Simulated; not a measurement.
Task: CdSe (zinc blende, F-43m) is relaxed with DFT-r²SCAN with PAW potentials. What lattice parameters of the conventional cell result?

Result: a = 6.133 Å.

Task: Is it a metal or does it have a gap at this level?

Result: A gap of 1.04 eV, direct.

Measured, for comparison: gap (eV) 1.77 [0 K or low temperature; as given in arXiv:1206.3780] against 1.04; a (Å) 6.077 [room temperature; as given in arXiv:1206.3780] against 6.133. The calculation is for a static lattice.

Symmetry was held in the r²SCAN relaxation. Spin–orbit coupling is left out wherever it is not named.

Potentials: the later of the program's two PAW sets.
